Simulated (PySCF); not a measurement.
Working out the ionisation energy of B

B [He] 2s2 2p1 (2P) → B⁺ [He] 2s2 (1S). Calculation: PySCF 2.14, in aug-cc-pwCVTZ (7s6p4d2f, 59 functions); no relativity, point nucleus. Frozen: nothing. Energies in hartree (1 hartree = 27.21139 eV):

```json
{"part": "UHF", "B (lower)": "-24.532216", "B⁺ (upper)": "-24.236876"}
{"part": "CCSD correlation", "B (lower)": "-0.109034", "B⁺ (upper)": "-0.102418"}
{"part": "(T)", "B (lower)": "-0.001843", "B⁺ (upper)": "-0.000672"}
```

Q: What does Hartree-Fock give?

A: (-24.236876) − (-24.532216) = 0.295340 hartree = 8.037 eV.

Q: What do CCSD and CCSD(T) give?

A: The CCSD correlation energies differ by 0.006616 hartree = 0.180 eV and the triples by 0.001171 hartree = 0.032 eV, so CCSD gives 8.217 eV and CCSD(T) 8.249 eV.

Measured between the centres of the two terms (NIST): 8.297 eV, so CCSD(T) (valence and next inner shell) is off by -0.048 eV.

What remains against the reference includes basis incompleteness and higher excitations.
